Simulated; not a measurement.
# How well does each level of theory give the band gap of zinc-blende CdS (metastable phase)?

Reference value: 2.48 eV (measured, 4 K, zero-point motion not removed, our sources range from 2.48 to 2.55; as tabulated in arXiv:1206.3780).

Which of these levels comes closest to the reference?
A. r²SCAN+rVV10
B. PBEsol-D3(BJ)
C. PBEsol+SOC
D. PBE0

D, PBE0

```
level (code)               value (eV)  cell (Å³/atom)  difference (eV)
----------------------  -------------  --------------  ---------------
PBEsol+SOC     1.00 (direct)           24.62            -1.48
PBEsol-D3(BJ)           1.07           24.00            -1.41
r²SCAN+rVV10            1.52           25.03            -0.96
PBE0                    2.82           24.62            +0.34
```

Closest of the ranked levels: PBE0 (+0.34 eV). Among them PBEsol+SOC (-1.48 eV) misses by most.

Semilocal Kohn–Sham gaps run low as a rule, and all computed gaps are for a static lattice, while measured ones hold electron–phonon shifts unless said otherwise. Spin–orbit coupling is included only where a level's name says +SOC; with heavier elements it mostly lowers gaps and can invert bands.  Values are at the measured cell; PBEsol-D3(BJ) at the level's own equilibrium cell; r²SCAN+rVV10 at the level's own equilibrium cell. Cutoffs and k meshes differ between the levels. The program's density-functional and Hartree–Fock values are scalar-relativistic unless marked +SOC, with PAW data made under PBE.

Differences are worked out from the printed values.
